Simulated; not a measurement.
Problem. HfO2 in space group P2_1/c (No. 14; Hf on 4e, O on 4e, O on 4e) is relaxed with PBEsol in a plane-wave PAW code. What lattice parameters of the conventional cell result?

Solution. a = 5.096 Å, b = 5.178 Å, c = 5.271 Å, β = 99.6°.

Problem. Give the free coordinates with the occupied sites.

Solution. In one choice of origin and axes:

```json
[
 {"atom": "Hf", "site": "4e", "symmetry": "1", "x": "0.2771", "y": "0.0430", "z": "0.2082"},
 {"atom": "O", "site": "4e", "symmetry": "1", "x": "0.5529", "y": "0.2582", "z": "0.0200"},
 {"atom": "O", "site": "4e", "symmetry": "1", "x": "0.0713", "y": "0.3374", "z": "0.3408"}
]
```

Problem. Is it a metal or does it have a gap at this level?

Solution. A gap of 3.97 eV, indirect.

Measured, for comparison: gap (eV) 5.70 [temperature not stated; as given in Kamal Choudhary, Qin Zhang, Andrew C.E. Reid et al., Scientific Data (2018), arXiv:1804.01032] against 3.97 (3.97 with spin–orbit coupling). The calculation is for a static lattice.

Symmetry was held in the PBEsol relaxation. The run is not spin-polarised. Scalar-relativistic: spin–orbit coupling is off unless named, which matters more the heavier the elements.

Potentials: the earlier of the program's two PAW sets. The files were generated under PBE; for other functionals the program regenerates the frozen cores, and for LDA and PBEsol the local potential too.
